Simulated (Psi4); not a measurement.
# A workflow on HNC (hydrogen isocyanide)

Aim: a structure relaxation (wB97X-D/def2-TZVP), then vibrational wavenumbers, then a single-point energy (MP2-F12/cc-pVDZ-F12), then the excited states (TDA-wB97X-D/def2-TZVP) of HNC (hydrogen isocyanide). 

The calculation is run with Psi4 1.11.

**Measured values to compare with.**

From NIST CCCBDB, for the gas: dipole moment 3.05 D.

The results are compared with them further down.

## Step 1: The structure to begin with

HNC has 3 atoms, charge 0, and is taken as a singlet. As SMILES, `[C-]#[NH+]`. The coordinates come from a PBE0-D4/def2-TZVP relaxation. The run starts from this shape.

Bond lengths: C1–N2 1.163 Å, N2–H3 0.997 Å. Angles: C1–N2–H3 180.0°.

## Step 2: A structure relaxation at wB97X-D/def2-TZVP (density fitting) (run 1)

input.inp reads:

```
memory 1600 MB

molecule {
  C     -1.17818755     1.66961083    -0.45644445
  N      0.05935630    -0.08328023     0.02305466
  H      1.11883125    -1.58633060     0.43338979
  units au
  symmetry c1
}

set geom_maxiter 60

e, wfn = opt('wb97x-d/def2-TZVP', return_wfn=True)
print_variables()
```

Run with:

```
$ psi4 -n 1 input.inp input.out
```

input.out:

```text
[...]
  Running in c1 symmetry.
[...]
  Nuclear repulsion =   24.287414512054756
[...]
  Multiplicity = 1
[...]
  Nalpha       = 7
  Nbeta        = 7
[...]
    Number of basis functions: 68
[...]
   @DF-RKS iter   1:   -93.32352922032219   -6.43309e-01   6.69655e-03 ADIIS/DIIS
[...]
   @DF-RKS iter   6:   -93.40341932628350   -1.92273e-11   8.57440e-09 DIIS
[...]
    Orbital Energies [Eh]
    ---------------------
    Doubly Occupied:
       1A    -14.477060     2A    -10.341651     3A     -1.056245
       4A     -0.764309     5A     -0.472354     6A     -0.472354
       7A     -0.411434
[...]
  @DF-RKS Final Energy:   -93.40341932628350
   => Energetics <=
    Nuclear Repulsion Energy =             24.3072354540189188
    One-Electron Energy =                -173.4930969654247406
    Two-Electron Energy =                  64.5001873718198055
    DFT Exchange-Correlation Energy =      -8.7176790397063115
    Empirical Dispersion Energy =          -0.0000661469911778
    VV10 Nonlocal Energy =                  0.0000000000000000
    Total Energy =                        -93.4034193262834975
[...]
 Multipole Moments:
 ------------------------------------------------------------------------------------
     Multipole            Electronic (a.u.)      Nuclear  (a.u.)        Total (a.u.)
 ------------------------------------------------------------------------------------
 L = 1.  Multiply by 2.5417464519 to convert [e a0] to [Debye]
 Dipole X            :         -0.0909135            0.8304712            0.7395577
 Dipole Y            :          0.1208586           -1.1041516           -0.9832929
 Dipole Z            :          0.0000000           -0.0000000           -0.0000000
 Magnitude           :                                                    1.2303701
[...]
  -Total Gradient:
     Atom            X                  Y                   Z
    ------   -----------------  -----------------  -----------------
       1       -0.000093764574     0.000111944571    -0.000000000000
       2        0.000158368726    -0.000182906421    -0.000000000000
       3       -0.000023176370     0.000016121792     0.000000000000
[...]
```

Standard output:

```text
Optimizer: Optimization complete!
```

Run time: 9.6 s. Hardware: 1 thread of Intel Xeon Platinum 8259CL at 2.50GHz (Skylake/Cascade Lake), shared host; peak memory 0.38 GiB.

After the run. Bond lengths: C1–N2 1.163 Å, N2–H3 0.996 Å. Angles: C1–N2–H3 180.0°.

## Step 3: Vibrational wavenumbers at wB97X-D/def2-TZVP (density fitting) (run 2)

chn.inp reads:

```
memory 1.6 GB

molecule geom {
  0 1
  C      0.000000     0.000000    -1.107041
  N      0.000000     0.000000     0.055573
  H      0.000000     0.000000     1.051468
  symmetry c1
}

set globals {
  basis def2-TZVP
  t 400.0
  rotational_symmetry_number 1
}

e_tot, wfn = frequency('wb97x-d', return_wfn=True)
print_variables()
```

Run with:

```
$ psi4 -i chn.inp -o chn.out -n 1
```

chn.out:

```text
[...]
  Running in c1 symmetry.
[...]
  Nuclear repulsion =   24.307246957380826
[...]
  Multiplicity = 1
[...]
  Nalpha       = 7
  Nbeta        = 7
[...]
    Number of basis functions: 68
[...]
   @DF-RKS iter   1:   -93.32336309918955   -6.41621e-01   6.70570e-03 ADIIS/DIIS
[...]
   @DF-RKS iter   9:   -93.40341215386285   -1.99236e-11   8.54385e-09 DIIS
[...]
  @DF-RKS Final Energy:   -93.40341215386285
   => Energetics <=
    Nuclear Repulsion Energy =             24.3161913028079830
    One-Electron Energy =                -173.5078692474589275
    Two-Electron Energy =                  64.5067762171403558
    DFT Exchange-Correlation Energy =      -8.7184447149827022
    Empirical Dispersion Energy =          -0.0000657113695754
    VV10 Nonlocal Energy =                  0.0000000000000000
    Total Energy =                        -93.4034121538628455
[...]
 Multipole Moments:
 ------------------------------------------------------------------------------------
     Multipole            Electronic (a.u.)      Nuclear  (a.u.)        Total (a.u.)
 ------------------------------------------------------------------------------------
 L = 1.  Multiply by 2.5417464519 to convert [e a0] to [Debye]
 Dipole X            :         -0.0000000            0.0000000           -0.0000000
 Dipole Y            :         -0.0000000            0.0000000           -0.0000000
 Dipole Z            :         -0.1513753            1.3792181            1.2278428
 Magnitude           :                                                    1.2278428
[...]
  -Total Gradient:
     Atom            X                  Y                   Z
    ------   -----------------  -----------------  -----------------
       1        0.000000000000     0.000000000000    -0.000627140854
       2       -0.000000000000    -0.000000000000     0.003408614147
       3        0.000000000000     0.000000000000    -0.002715046646
[...]
  ==> Harmonic Vibrational Analysis <==
[...]
  Freq [cm^-1]                 490.5761            490.5761           2134.3960
[...]
  IR activ [km/mol]            150.5814            150.5814            70.8918
[...]
  Freq [cm^-1]                3847.1421
[...]
  IR activ [km/mol]            278.3274
[...]
  Total E_0, Enthalpy at 0 [K]                                                          -93.38755716 [Eh]
[...]
  Total H, Enthalpy at  400.00 [K]                                                      -93.38219528 [Eh]
[...]
  Total G, Gibbs energy at  400.00 [K]                                                  -93.41521769 [Eh]
[...]
```

On the terminal:

```text
Warning: used thermodynamics relations inappropriate for low-frequency modes: ['490.5761' '490.5761']
```

It took 47 s on 1 thread of Intel Xeon Platinum 8259CL at 2.50GHz (Skylake/Cascade Lake), shared host; peak memory 0.38 GiB.

## Step 4: A single-point energy at MP2-F12/cc-pVDZ-F12 (density fitting, density fitting for correlation) (run 3)

input.in reads:

```
memory 1600 mb

molecule {
  0 1
  C     -0.623153     0.883124    -0.241414
  N      0.031197    -0.043818     0.012114
  H      0.591245    -0.838237     0.229029
}

set {
  basis       cc-pVDZ-F12
  reference   rhf
  freeze_core true
}

e_tot = energy("mp2-f12")
print_variables()
```

Run with:

```
$ psi4 -i input.in -o input.out -n 1
```

input.out:

```text
[...]
  Running in cs symmetry.
[...]
  Nuclear repulsion =   24.307241876281505
[...]
  Multiplicity = 1
[...]
  Nalpha       = 7
  Nbeta        = 7
[...]
    Number of basis functions: 69
[...]
   @DF-RHF iter   1:   -92.85931934324817   -8.58930e-01   5.21728e-03 ADIIS/DIIS
[...]
   @DF-RHF iter  10:   -92.88959670264281   -3.41061e-13   2.12829e-09 DIIS
[...]
    Orbital Energies [Eh]
    ---------------------
    Doubly Occupied:
       1Ap   -15.606955     2Ap   -11.296197     3Ap    -1.271218
       4Ap    -0.879111     5Ap    -0.523323     1App   -0.523323
       6Ap    -0.491076
[...]
  @DF-RHF Final Energy:   -92.88959670264281
   => Energetics <=
    Nuclear Repulsion Energy =             24.3072418762815055
    One-Electron Energy =                -173.2112719532320284
    Two-Electron Energy =                  56.0144333743077283
    Total Energy =                        -92.8895967026428053
[...]
 Multipole Moments:
 ------------------------------------------------------------------------------------
     Multipole            Electronic (a.u.)      Nuclear  (a.u.)        Total (a.u.)
 ------------------------------------------------------------------------------------
 L = 1.  Multiply by 2.5417464519 to convert [e a0] to [Debye]
 Dipole X            :         -0.1413628            0.8304699            0.6891071
 Dipole Y            :          0.1878430           -1.1041527           -0.9163096
 Dipole Z            :          0.0000000            0.0000000            0.0000000
 Magnitude           :                                                    1.1465130
[...]
```

Run time: 13 s. Hardware: 1 thread of Intel Xeon Platinum 8259CL at 2.50GHz (Skylake/Cascade Lake), shared host; peak memory 0.82 GiB.

## Step 5: The vertical excitations at TDA-wB97X-D/def2-TZVP (density fitting, save jk yes) (run 4)

chn.in reads:

```
memory 1600 MB

molecule m {
  C     -1.17758850     1.66886249    -0.45620634
  N      0.05895379    -0.08280402     0.02289214
  H      1.11729112    -1.58403836     0.43280208
  units au
  symmetry c1
}

set {
  basis     def2-TZVP
  reference rks
  save_jk   true
}

from psi4.driver.procrouting.response.scf_response import tdscf_excitations
result, w = energy('wb97x-d', return_wfn=True)
states = tdscf_excitations(w, states=4, tda=True)
print_variables()
```

Run with:

```
$ psi4 -i chn.in -o chn.out -n 1
```

chn.out:

```text
[...]
  Running in c1 symmetry.
[...]
  Nuclear repulsion =   24.307241926139930
[...]
  Multiplicity = 1
[...]
  Nalpha       = 7
  Nbeta        = 7
[...]
    Number of basis functions: 68
[...]
   @DF-RKS iter   1:   -93.32336313479517   -6.41621e-01   6.70569e-03 ADIIS/DIIS
[...]
   @DF-RKS iter   7:   -93.40341932737712   -3.89517e-08   4.40623e-07 DIIS
[...]
    Orbital Energies [Eh]
    ---------------------
    Doubly Occupied:
       1A    -14.477058     2A    -10.341648     3A     -1.056244
       4A     -0.764306     5A     -0.472352     6A     -0.472352
       7A     -0.411433
[...]
  @DF-RKS Final Energy:   -93.40341932737712
   => Energetics <=
    Nuclear Repulsion Energy =             24.3072419261399304
    One-Electron Energy =                -173.4931643972033442
    Two-Electron Energy =                  64.5002563540778056
    DFT Exchange-Correlation Energy =      -8.7176870634272792
    Empirical Dispersion Energy =          -0.0000661469642399
    VV10 Nonlocal Energy =                  0.0000000000000000
    Total Energy =                        -93.4034193273771223
[...]
 Multipole Moments:
 ------------------------------------------------------------------------------------
     Multipole            Electronic (a.u.)      Nuclear  (a.u.)        Total (a.u.)
 ------------------------------------------------------------------------------------
 L = 1.  Multiply by 2.5417464519 to convert [e a0] to [Debye]
 Dipole X            :         -0.0909140            0.8304701            0.7395561
 Dipole Y            :          0.1208594           -1.1041525           -0.9832931
 Dipole Z            :          0.0000000           -0.0000000           -0.0000000
 Magnitude           :                                                    1.2303693
[...]
**********                               WARNING                                **********
**********       The names of excited state variables changed between 1.5       **********
[...]
**********                               WARNING                                **********
**********  Length-gauge rotatory strengths are **NOT** gauge-origin invariant  **********
[...]
                                    Excitation Energy         Total Energy        Oscillator Strength             Rotatory Strength
[...]
Excited State    1 (1 A):   0.31473 au   144.77 nm f = 0.1385
[...]
Excited State    2 (1 A):   0.31473 au   144.77 nm f = 0.1385
[...]
Excited State    3 (1 A):   0.31632 au   144.04 nm f = 0.0000
[...]
Excited State    4 (1 A):   0.32755 au   139.10 nm f = 0.0000
[...]
```

Run time: 9.3 s. Hardware: 1 thread of Intel Xeon Platinum 8259CL at 2.50GHz (Skylake/Cascade Lake), shared host; peak memory 0.35 GiB.

The roots found:

```csv
excited state,energy (eV),strength,label
1,8.564,0.1385,A 1
2,8.564,0.1385,A 1
3,8.608,0.0000,A 1
4,8.913,0.0000,A 1
```

## Step 6: What came out

| quantity | value |
| --- | --- |
| run 1, wB97X-D/def2-TZVP: total energy at the end | -93.40342 Eh |
| run 1, wB97X-D/def2-TZVP: dipole moment | 3.13 D |
| run 1, wB97X-D/def2-TZVP: HOMO energy | -11.20 eV |
| run 1, wB97X-D/def2-TZVP: LUMO energy | 2.37 eV |
| run 1, wB97X-D/def2-TZVP: HOMO–LUMO gap | 13.56 eV |
| run 1, wB97X-D/def2-TZVP: dispersion energy | -0.17 kJ/mol |
| run 2, wB97X-D/def2-TZVP: lowest harmonic wavenumber | 491 cm⁻¹ |
| run 2, wB97X-D/def2-TZVP: highest harmonic wavenumber | 3847 cm⁻¹ |
| run 2, wB97X-D/def2-TZVP: zero-point energy | 41.6 kJ/mol |
| run 2, wB97X-D/def2-TZVP: ideal-gas entropy at 400 K (symmetry number 1 as used) | 51.8 cal/(mol K) |
| run 3, MP2-F12/cc-pVDZ-F12: total energy | -93.26544 Eh |
| run 3, MP2-F12/cc-pVDZ-F12: HOMO energy (Hartree–Fock orbitals) | -13.36 eV |
| run 3, MP2-F12/cc-pVDZ-F12: LUMO energy (Hartree–Fock orbitals) | 1.32 eV |
| run 3, MP2-F12/cc-pVDZ-F12: HOMO–LUMO gap (Hartree–Fock orbitals) | 14.69 eV |
| run 3, MP2-F12/cc-pVDZ-F12: correlation energy (2 core orbitals frozen) | -369.6 mEh |
| run 4, TDA-wB97X-D/def2-TZVP: ground-state or mean-field energy | -93.40342 Eh |
| run 4, TDA-wB97X-D/def2-TZVP: dipole moment (wB97X-D Kohn–Sham density) | 3.13 D |
| run 4, TDA-wB97X-D/def2-TZVP: HOMO energy (wB97X-D Kohn–Sham orbitals) | -11.20 eV |
| run 4, TDA-wB97X-D/def2-TZVP: LUMO energy (wB97X-D Kohn–Sham orbitals) | 2.37 eV |
| run 4, TDA-wB97X-D/def2-TZVP: HOMO–LUMO gap (wB97X-D Kohn–Sham orbitals) | 13.56 eV |
| run 4, TDA-wB97X-D/def2-TZVP: dispersion energy | -0.17 kJ/mol |
| run 4, TDA-wB97X-D/def2-TZVP: lowest excitation energy | 8.56 eV |

What this shows: The optimisation (run 1, wB97X-D/def2-TZVP) took 2 steps and changed the energy by -0.000 eV. All 4 modes (run 2, wB97X-D/def2-TZVP) are real, so the shape is a minimum at this level. At wB97X-D/def2-TZVP: The measured dipole moment is 3.05 D (NIST CCCBDB); the computed value is 0.08 D (2.5 %) too high. The brightest of the 4 transitions from the ground state lies at 8.56 eV (145 nm, f = 0.277, degenerate roots summed). The basis has no diffuse functions, so Rydberg states are missing or pushed up, and the true lowest state may lie lower.
